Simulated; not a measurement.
# CH₄B (doublet): correlated methods under varied settings at a displaced geometry (v2)

Aim: run CH₄B (doublet) at one geometry under a spread of methods and options, and see what each costs and gives.

Program: an electronic-structure code, Gaussian basis. Level of theory: the settings change from run to run. These are calculated values, not measurements.

19 further runs of the same task are left out: 10 that didn't finish, 9 set aside as unsound or not needed. Runs told in other sessions of the task aren't counted.

## 1. The system

The geometry is a PBE0/def2-TZVP stationary point (not a proven minimum) with its atoms shifted at random (size 0.100 Å).

6 atoms, charge 0, spin multiplicity 2.

Atoms are counted from 1 here; the program's logs count them from 0.

Bond lengths: B1–C2 1.521 Å, B1–H3 1.176 Å, B1–H4 1.277 Å, C2–H5 1.055 Å, C2–H6 1.228 Å. Angles: C2–B1–H3 120.5°, C2–B1–H4 119.0°, H3–B1–H4 119.4°, B1–C2–H5 130.8°, B1–C2–H6 120.8°, H5–C2–H6 105.4°.

## 2. CCSD on ROHF/6-31G*

Contents of in.yaml:

```yaml
crystal:
  periodic: [false, false, false]
  atoms:
    - {symbol: B, position_ang: [0.080359, 0.006765, 0.794194]}
    - {symbol: C, position_ang: [-0.084515, 0.015139, -0.717550]}
    - {symbol: H, position_ang: [0.064117, 1.013878, 1.401121]}
    - {symbol: H, position_ang: [0.003204, -1.103718, 1.419335]}
    - {symbol: H, position_ang: [-0.109674, 0.815740, -1.403714]}
    - {symbol: H, position_ang: [0.187516, -0.978853, -1.384748]}
basis:
  gaussian: {orbitals: "6-31G*", fitting: {mean_field: def2-universal-jkfit}, point_charges: [{charge: 1.00, position_ang: [3.897, 0.139, 0.764]}]}
magnetization: {spin_polarized: false, initial_magnetization: 1}
correlation: {method: ccsd, electrons: outside_noble_gas}
scf: {lower_state_search: full}
```

The run is started by

```sh
> dft run in.yaml --threads 1 --pin off --events-out ev --progress --plain --max-ram 2393MiB
```

The log of the run (excerpt; [...] marks lines left out):

```text
Functional definition: HF
  name "HF"
  cite "Fock, Z. Phys. 61, 126 (1930) doi:10.1007/BF01340294"
  parent pbe
[...]
222 factors; integrals over basis functions are off by at most 7.2e-2 eV
[...]
mean field -1763.27819384 eV, -64.7992784307 hartree, gradient 1.3e-6 eV, S^2 0.750000; 5 other end points of the search recorded, 0 dependent functions left out
2 core orbitals not correlated: weight in the atoms' cores, before any rotation towards them, 1.000 or more for the frozen orbitals, at most 0.000 for the correlated occupied ones
reference -1763.27819384 eV, -64.7992784307 hartree; 6, 5 occupied and 30, 31 virtual orbitals, 222 factors
second order -4.95794456 eV of doubles, -0.04954327 eV of singles
cycle   1  -5.63575308 eV  change   -6.3e-1 eV  update   5.9e-2
[...]
cycle  11  -5.89727218 eV  change   -1.1e-7 eV  update   1.2e-5
Total energy: -1769.17546602 eV, -65.0159991860 hartree
```

Run time: 0.57 s. Hardware: 1 thread of Intel Xeon at 2.80GHz, shared host.

From the report: correlation -5.8973 eV; T1 0.016; largest double amplitude 0.03.

## 3. MRCISD+Q(5,3)/6-31G

in.yaml, as its differences from that of step 2:

```diff
@@ -10,5 +10,5 @@
 basis:
-  gaussian: {orbitals: "6-31G*", fitting: {mean_field: def2-universal-jkfit}, point_charges: [{charge: 1.00, position_ang: [3.897, 0.139, 0.764]}]}
+  gaussian: {orbitals: 6-31G}
 magnetization: {spin_polarized: false, initial_magnetization: 1}
-correlation: {method: ccsd, electrons: outside_noble_gas}
-scf: {lower_state_search: full}
+correlation: {method: fic_mrcisd_q, electrons: outside_noble_gas, active_space: {window: {electrons: 5, orbitals: 3}}}
+accuracy: high
```

Same command.

The log of the run (excerpt; [...] marks lines left out):

```text
Functional definition: HF
  name "HF"
  cite "Fock, Z. Phys. 61, 126 (1930) doi:10.1007/BF01340294"
  parent pbe
[...]
666 factors; integrals over basis functions are off by at most 3.3e-9 eV
[...]
mean field -1762.67985790 eV, -64.7772899904 hartree, gradient 3.2e-8 eV, S^2 0.750000; 0 other end points of the search recorded, 0 dependent functions left out
reference -1762.67985790 eV, -64.7772899904 hartree; 8, 7 occupied and 18, 19 virtual orbitals, 666 factors
state -1762.67985790 eV, -64.7772899904 hartree
contracted CI cycle   1: correlation 0.00000000 eV, 0.0000000000 hartree, residual 1.56e1 eV
contracted CI cycle   2: correlation -3.84735227 eV, -0.1413875882 hartree, residual 2.50e0 eV
contracted CI cycle   3: correlation -3.97956277 eV, -0.1462462342 hartree, residual 6.06e-1 eV
contracted CI cycle   4: correlation -3.98740998 eV, -0.1465346138 hartree, residual 1.62e-1 eV
[...]
contracted CI cycle   6: correlation -3.98808434 eV, -0.1465593964 hartree, residual 1.81e-2 eV
contracted CI cycle   7: correlation -3.98809235 eV, -0.1465596905 hartree, residual 5.57e-3 eV
contracted CI cycle   8: correlation -3.98809305 eV, -0.1465597162 hartree, residual 1.63e-3 eV
contracted CI cycle   9: correlation -3.98809310 eV, -0.1465597183 hartree, residual 4.68e-4 eV
contracted CI cycle  10: correlation -3.98809311 eV, -0.1465597185 hartree, residual 1.47e-4 eV
contracted CI cycle  11: correlation -3.98809311 eV, -0.1465597185 hartree, residual 4.25e-5 eV
contracted CI cycle  12: correlation -3.98809311 eV, -0.1465597185 hartree, residual 1.28e-5 eV
contracted CI cycle  13: correlation -3.98809311 eV, -0.1465597185 hartree, residual 4.07e-6 eV
contracted CI cycle  14: correlation -3.98809311 eV, -0.1465597185 hartree, residual 1.36e-6 eV
state -1762.67985790 eV, -64.7772899904 hartree; corrected -1766.97397566 eV, -64.9350959074 hartree
WARN: 2 active orbitals are nearly empty or full. The corrections depend on them more than the energy does, and are more stable in an active space without them
Total energy: -1766.97397566 eV, -64.9350959074 hartree
```

Wall time 0.6 s (1 thread of Intel Xeon at 2.80GHz, shared host).

From the report: 3 determinants; active occupations 2.00, 2.00, 1.00. The report marks this result as in doubt.

## 4. CCSDT(Q) on ROHF/STO-3G

in.yaml, as its differences from that of step 3:

```diff
@@ -10,5 +10,5 @@
 basis:
-  gaussian: {orbitals: 6-31G}
+  gaussian: {orbitals: STO-3G}
 magnetization: {spin_polarized: false, initial_magnetization: 1}
-correlation: {method: fic_mrcisd_q, electrons: outside_noble_gas, active_space: {window: {electrons: 5, orbitals: 3}}}
-accuracy: high
+correlation: {method: ccsdt_q, electrons: outside_noble_gas}
+output: {forces: true}
```

The command is unchanged.

The log of the run (excerpt; [...] marks lines left out):

```text
Functional definition: HF
  name "HF"
  cite "Fock, Z. Phys. 61, 126 (1930) doi:10.1007/BF01340294"
  parent pbe
[...]
227 factors; integrals over basis functions are off by at most 4.0e-8 eV
[...]
mean field -1741.67723305 eV, -64.0054577634 hartree, gradient 1.4e-6 eV, S^2 0.750000; 0 other end points of the search recorded, 0 dependent functions left out
2 core orbitals not correlated: weight in the atoms' cores, before any rotation towards them, 1.000 or more for the frozen orbitals, at most 0.000 for the correlated occupied ones
reference -1741.67723305 eV, -64.0054577634 hartree; 6, 5 occupied and 6, 7 virtual orbitals, 227 factors
second order -2.10295722 eV of doubles, -0.03576878 eV of singles
cycle   1  -2.71881503 eV  change   -5.8e-1 eV  update   6.3e-2
[...]
cycle  15  -3.08700385 eV  change    1.3e-6 eV  update   1.1e-6
perturbative correction -0.00101382 eV, -0.0000372573 hartree
[...]
Total energy: -1744.76525072 eV, -64.1189403196 hartree
Atom 0 at     0.080359     0.006765     0.794194 Å, force    -1.120804    -1.975189     1.530291 eV/Å
Atom 1 at    -0.084515     0.015139    -0.717550 Å, force     1.700705    -5.123978    -1.526249 eV/Å
Atom 2 at     0.064117     1.013878     1.401121 Å, force     0.292864     0.224076     0.209850 eV/Å
Atom 3 at     0.003204    -1.103718     1.419335 Å, force     0.448489     2.007504    -1.115347 eV/Å
Atom 4 at    -0.109674     0.815740    -1.403714 Å, force    -0.364803     2.520777    -1.150973 eV/Å
Atom 5 at     0.187516    -0.978853    -1.384748 Å, force    -0.956451     2.346809     2.052428 eV/Å
Dipole moment:     0.035620     0.014349    -0.201992 e Å
```

It took 10 s on 1 thread of Intel Xeon at 2.80GHz, shared host; peak memory 0.25 GiB.

From the report: correlation -3.0880 eV; T1 0.016; largest double amplitude 0.04.

## 5. MP2 on ROHF/def2-mTZVP

in.yaml, as its differences from that of step 4:

```diff
@@ -10,5 +10,4 @@
 basis:
-  gaussian: {orbitals: STO-3G}
+  gaussian: {orbitals: def2-mTZVP}
 magnetization: {spin_polarized: false, initial_magnetization: 1}
-correlation: {method: ccsdt_q, electrons: outside_noble_gas}
-output: {forces: true}
+correlation: {method: mp2, electrons: outside_noble_gas}
```

Launched as before.

The log of the run:

```text
Functional definition: HF
  name "HF"
  cite "Fock, Z. Phys. 61, 126 (1930) doi:10.1007/BF01340294"
  parent pbe
  exchange = exact_x
  correlation = 0
498 factors; integrals over basis functions are off by at most 9.7e-4 eV
mean field evaluation 1: about -1762.5918 eV, gradient 1.7e1 eV
mean field evaluation 2: about -1762.5918 eV, gradient 1.7e1 eV
mean field evaluation 4: about -1763.7347 eV, gradient 2.1e0 eV
mean field evaluation 8: about -1763.7523 eV, gradient 5.8e-4 eV
mean field -1763.75228378 eV, -64.8167009145 hartree, gradient 1.9e-6 eV, S^2 0.750000; 0 other end points of the search recorded, 0 dependent functions left out
mean field evaluation 16: about -1763.8291 eV, gradient 5.6e-1 eV
2 core orbitals not correlated: weight in the atoms' cores, before any rotation towards them, 1.000 or more for the frozen orbitals, at most 0.000 for the correlated occupied ones
reference -1763.75228378 eV, -64.8167009145 hartree; 6, 5 occupied and 42, 43 virtual orbitals, 498 factors
second order -5.08856243 eV of doubles, -0.05129209 eV of singles
Total energy: -1768.89213829 eV, -65.0055870841 hartree
```

It took 0.36 s on 1 thread of Intel Xeon at 2.80GHz, shared host.

## 6. BCCD on ROHF/6-31G

in.yaml, as its differences from that of step 5:

```diff
@@ -10,4 +10,6 @@
 basis:
-  gaussian: {orbitals: def2-mTZVP}
+  gaussian: {orbitals: 6-31G, fitting: {mean_field: def2-universal-jkfit}}
 magnetization: {spin_polarized: false, initial_magnetization: 1}
-correlation: {method: mp2, electrons: outside_noble_gas}
+correlation: {method: bccd, electrons: outside_noble_gas}
+scf: {lower_state_search: light}
+output: {forces: true}
```

Launched as before.

The log of the run (excerpt; [...] marks lines left out):

```text
Functional definition: HF
  name "HF"
  cite "Fock, Z. Phys. 61, 126 (1930) doi:10.1007/BF01340294"
  parent pbe
[...]
222 factors; integrals over basis functions are off by at most 7.2e-2 eV
[...]
mean field -1762.67972360 eV, -64.7772850551 hartree, gradient 1.8e-6 eV, S^2 0.750000; 0 other end points of the search recorded, 0 dependent functions left out
[...]
2 core orbitals not correlated: weight in the atoms' cores, before any rotation towards them, 1.000 or more for the frozen orbitals, at most 0.000 for the correlated occupied ones
reference -1762.67972360 eV, -64.7772850551 hartree; 6, 5 occupied and 18, 19 virtual orbitals, 222 factors
second order -3.39245594 eV of doubles, -0.02875787 eV of singles
cycle   1  -3.99028795 eV  change   -5.7e-1 eV  update   5.7e-2
[...]
cycle  13  -4.23315609 eV  change    2.3e-6 eV  update   1.5e-6
[...]
Total energy: -1766.91287969 eV, -64.9328506720 hartree
Atom 0 at     0.080359     0.006765     0.794194 Å, force    -0.979091    -1.607461     0.954697 eV/Å
Atom 1 at    -0.084515     0.015139    -0.717550 Å, force     1.624896    -3.827579    -2.018038 eV/Å
Atom 2 at     0.064117     1.013878     1.401121 Å, force     0.269191     0.614141     0.485135 eV/Å
Atom 3 at     0.003204    -1.103718     1.419335 Å, force     0.343392     1.180076    -0.603801 eV/Å
Atom 4 at    -0.109674     0.815740    -1.403714 Å, force    -0.397111     1.645967    -0.582179 eV/Å
Atom 5 at     0.187516    -0.978853    -1.384748 Å, force    -0.861277     1.994855     1.764185 eV/Å
Dipole moment:     0.045840     0.044251    -0.241742 e Å
```

Run time: 0.9 s. Hardware: 1 thread of Intel Xeon at 2.80GHz, shared host.

From the report: correlation -4.2332 eV; largest double amplitude 0.03.

## 7. CCSD on ROHF/6-31G

in.yaml, as its differences from that of step 6:

```diff
@@ -10,6 +10,5 @@
 basis:
-  gaussian: {orbitals: 6-31G, fitting: {mean_field: def2-universal-jkfit}}
+  gaussian: {orbitals: 6-31G}
 magnetization: {spin_polarized: false, initial_magnetization: 1}
-correlation: {method: bccd, electrons: outside_noble_gas}
-scf: {lower_state_search: light}
+correlation: {method: ccsd, electrons: all}
 output: {forces: true}
```

Launched as before.

The log of the run (excerpt; [...] marks lines left out):

```text
Functional definition: HF
  name "HF"
  cite "Fock, Z. Phys. 61, 126 (1930) doi:10.1007/BF01340294"
  parent pbe
[...]
381 factors; integrals over basis functions are off by at most 2.9e-4 eV
[...]
mean field -1762.67982016 eV, -64.7772886036 hartree, gradient 9.1e-6 eV, S^2 0.750000; 1 other end points of the search recorded, 0 dependent functions left out
reference -1762.67982016 eV, -64.7772886036 hartree; 8, 7 occupied and 18, 19 virtual orbitals, 381 factors
second order -3.46275856 eV of doubles, -0.02895388 eV of singles
cycle   1  -4.04445178 eV  change   -5.5e-1 eV  update   5.7e-2
[...]
cycle  13  -4.30242498 eV  change    1.3e-6 eV  update   1.5e-6
[...]
Total energy: -1766.98224514 eV, -64.9353998052 hartree
Atom 0 at     0.080359     0.006765     0.794194 Å, force    -0.979807    -1.608496     0.955974 eV/Å
Atom 1 at    -0.084515     0.015139    -0.717550 Å, force     1.626215    -3.824405    -2.018663 eV/Å
Atom 2 at     0.064117     1.013878     1.401121 Å, force     0.271027     0.613244     0.483894 eV/Å
Atom 3 at     0.003204    -1.103718     1.419335 Å, force     0.341807     1.181198    -0.605016 eV/Å
Atom 4 at    -0.109674     0.815740    -1.403714 Å, force    -0.399498     1.642519    -0.580924 eV/Å
Atom 5 at     0.187516    -0.978853    -1.384748 Å, force    -0.859744     1.995941     1.764734 eV/Å
Dipole moment:     0.045762     0.044252    -0.242094 e Å
```

Run time: 1.2 s. Hardware: 1 thread of Intel Xeon at 2.80GHz, shared host.

From the report: correlation -4.3024 eV; T1 0.014; largest double amplitude 0.03.

## 8. HF (UHF)/cc-pVDZ

in.yaml, as its differences from that of step 7:

```diff
@@ -10,5 +10,6 @@
 basis:
-  gaussian: {orbitals: 6-31G}
-magnetization: {spin_polarized: false, initial_magnetization: 1}
-correlation: {method: ccsd, electrons: all}
-output: {forces: true}
+  gaussian: {orbitals: cc-pVDZ}
+magnetization: {spin_polarized: true, initial_magnetization: 1}
+hamiltonian: {xc: hf}
+accuracy: high
+output: {orbitals: {seedname: orbitals}}
```

Same command.

The log of the run:

```text
Functional definition: HF
  name "HF"
  cite "Fock, Z. Phys. 61, 126 (1930) doi:10.1007/BF01340294"
  parent pbe
  exchange = exact_x
  correlation = 0
1096 factors; integrals over basis functions are off by at most 3.3e-9 eV
mean field evaluation 1: about -1762.5316 eV, gradient 1.1e1 eV
mean field evaluation 2: about -1762.5317 eV, gradient 1.1e1 eV
mean field evaluation 4: about -1763.5551 eV, gradient 1.2e0 eV
mean field evaluation 8: about -1763.5796 eV, gradient 4.2e-4 eV
mean field -1763.57949452 eV, -64.8103510266 hartree, gradient 2.5e-8 eV, S^2 0.759338; 0 other end points of the search recorded, 0 dependent functions left out
reference -1763.57949452 eV, -64.8103510266 hartree; 8, 7 occupied and 40, 41 virtual orbitals, 1096 factors
Total energy: -1763.57949452 eV, -64.8103510266 hartree
```

It took 0.54 s on 1 thread of Intel Xeon at 2.80GHz, shared host.

From the report: ⟨S²⟩ of the determinant 0.759 (pure doublet: 0.75).

## 9. CCSD/cc-pVDZ

in.yaml, as its differences from that of step 8:

```diff
@@ -11,5 +11,5 @@
   gaussian: {orbitals: cc-pVDZ}
-magnetization: {spin_polarized: true, initial_magnetization: 1}
-hamiltonian: {xc: hf}
+magnetization: {spin_polarized: false, initial_magnetization: 1}
+hamiltonian: {xc: {name: B3LYP}}
+correlation: {method: ccsd, electrons: valence}
 accuracy: high
-output: {orbitals: {seedname: orbitals}}
```

Same command.

The log of the run (excerpt; [...] marks lines left out):

```text
Functional definition: B3LYP
  name "B3LYP"
  cite "Stephens, Devlin, Chabalowski & Frisch, J. Phys. Chem. 98, 11623 (1994) doi:10.1021/j100096a001"
  cite "Becke, Phys. Rev. A 38, 3098 (1988) doi:10.1103/PhysRevA.38.3098"
  cite "Lee, Yang & Parr, Phys. Rev. B 37, 785 (1988) doi:10.1103/PhysRevB.37.785"
  cite "Vosko, Wilk & Nusair, Can. J. Phys. 58, 1200 (1980) doi:10.1139/p80-159"
[...]
1096 factors; integrals over basis functions are off by at most 3.3e-9 eV
[...]
mean field -1776.14625195 eV, -65.2721708439 hartree, gradient 9.2e-8 eV, S^2 0.750000; 0 other end points of the search recorded, 0 dependent functions left out
2 core orbitals not correlated: weight in the atoms' cores, before any rotation towards them, 1.000 or more for the frozen orbitals, at most 0.000 for the correlated occupied ones
reference -1763.25603956 eV, -64.7984642758 hartree; 6, 5 occupied and 40, 41 virtual orbitals, 1096 factors
second order -5.72450630 eV of doubles, -0.20428739 eV of singles
cycle   1  -6.57799584 eV  change   -6.5e-1 eV  update   5.3e-2
[...]
cycle  26  -6.81223935 eV  change   3.3e-10 eV  update   1.2e-9
Total energy: -1770.06827891 eV, -65.0488094545 hartree
```

Wall time 4.8 s (1 thread of Intel Xeon at 2.80GHz, shared host); peak memory 0.25 GiB.

From the report: correlation -6.8122 eV; T1 0.016; largest double amplitude 0.03. The orbitals are Kohn-Sham ones, so correlation energy and T1 don't compare with those on Hartree-Fock orbitals.

## 10. BCCD(T) on UHF/cc-pVDZ

in.yaml, as its differences from that of step 9:

```diff
@@ -11,5 +11,5 @@
   gaussian: {orbitals: cc-pVDZ}
-magnetization: {spin_polarized: false, initial_magnetization: 1}
-hamiltonian: {xc: {name: B3LYP}}
-correlation: {method: ccsd, electrons: valence}
-accuracy: high
+magnetization: {spin_polarized: true, initial_magnetization: 1}
+correlation: {method: bccd_t, electrons: outside_noble_gas}
+scf: {lower_state_search: light}
+output: {forces: true}
```

The command is unchanged.

The log of the run (excerpt; [...] marks lines left out):

```text
Functional definition: HF
  name "HF"
  cite "Fock, Z. Phys. 61, 126 (1930) doi:10.1007/BF01340294"
  parent pbe
[...]
435 factors; integrals over basis functions are off by at most 1.4e-3 eV
[...]
mean field -1763.57948286 eV, -64.8103505981 hartree, gradient 2.0e-6 eV, S^2 0.759338; 0 other end points of the search recorded, 0 dependent functions left out
2 core orbitals not correlated: weight in the atoms' cores, before any rotation towards them, 1.000 or more for the frozen orbitals, at most 0.000 for the correlated occupied ones
reference -1763.57948286 eV, -64.8103505981 hartree; 6, 5 occupied and 40, 41 virtual orbitals, 435 factors
second order -5.50777630 eV of doubles, -0.00000000 eV of singles
cycle   1  -6.26972366 eV  change   -7.6e-1 eV  update   5.8e-2
[...]
cycle  13  -6.52619519 eV  change    3.2e-6 eV  update   2.5e-6
perturbative correction -0.15442499 eV, -0.0056750138 hartree
[...]
Total energy: -1770.26010305 eV, -65.0558588616 hartree
Atom 0 at     0.080359     0.006765     0.794194 Å, force    -0.988756    -1.734826     0.906287 eV/Å
Atom 1 at    -0.084515     0.015139    -0.717550 Å, force     1.626457    -4.024896    -1.788807 eV/Å
Atom 2 at     0.064117     1.013878     1.401121 Å, force     0.273085     0.771823     0.499760 eV/Å
Atom 3 at     0.003204    -1.103718     1.419335 Å, force     0.348376     1.123224    -0.638350 eV/Å
Atom 4 at    -0.109674     0.815740    -1.403714 Å, force    -0.388070     1.790519    -0.774783 eV/Å
Atom 5 at     0.187516    -0.978853    -1.384748 Å, force    -0.871092     2.074156     1.795894 eV/Å
Dipole moment:     0.037345     0.041947    -0.248653 e Å
```

Wall time 5.5 s (1 thread of Intel Xeon at 2.80GHz, shared host); peak memory 0.25 GiB.

From the report: ⟨S²⟩ of the determinant 0.759 (pure doublet: 0.75); correlation -6.6806 eV; largest double amplitude 0.03.

## 11. The runs in one table

Where basis and cores are those of an earlier UCCSDT(Q)/cc-pVDZ run (-1770.2896 eV), and the records show the same count of frozen orbitals and kind of state, the miss against it is given; a blank cell means that this couldn't be shown. † marks a result that the program doubts.

| level | correlated | functions | energy (eV) | from UCCSDT(Q) (meV) | time |
| --- | --- | --- | --- | --- | --- |
| CCSD on ROHF/6-31G* (beside a point charge) | outside noble gas | 38 | -1769.1755 |  | 0.57 s |
| MRCISD+Q(5,3)/6-31G † | outside noble gas | 26 | -1766.9740 |  | 0.6 s |
| CCSDT(Q) on ROHF/STO-3G | outside noble gas | 14 | -1744.7653 |  | 10 s |
| MP2 on ROHF/def2-mTZVP | outside noble gas | 50 | -1768.8921 |  | 0.36 s |
| BCCD on ROHF/6-31G | outside noble gas | 26 | -1766.9129 |  | 0.9 s |
| CCSD on ROHF/6-31G | all | 26 | -1766.9822 |  | 1.2 s |
| HF (UHF)/cc-pVDZ |  | 48 | -1763.5795 | 6710.1 | 0.54 s |
| CCSD/cc-pVDZ (on B3LYP orbitals) | valence | 48 | -1770.0683 | 221.3 | 4.8 s |
| BCCD(T) on UHF/cc-pVDZ | outside noble gas | 48 | -1770.2601 | 29.5 | 5.5 s |

## 12. Summary of results

| quantity | value |
| --- | --- |
| runs | 9 |
| quickest | MP2 on ROHF/def2-mTZVP, 0.36 s |
| slowest | CCSDT(Q) on ROHF/STO-3G, 10 s |

What this shows: Total energies in different bases, with other cores or another treatment of relativity can't be set against each other. CCSDT(Q) on ROHF/STO-3G took 28 times as long as MP2 on ROHF/def2-mTZVP; the jobs differ in more than the method. Among the correlated runs with a miss given, it spans +30 to +221 meV. Hartree-Fock, CASSCF and CASCI lack dynamic correlation by design. Cores frozen from Kohn-Sham orbitals shift the total energy.
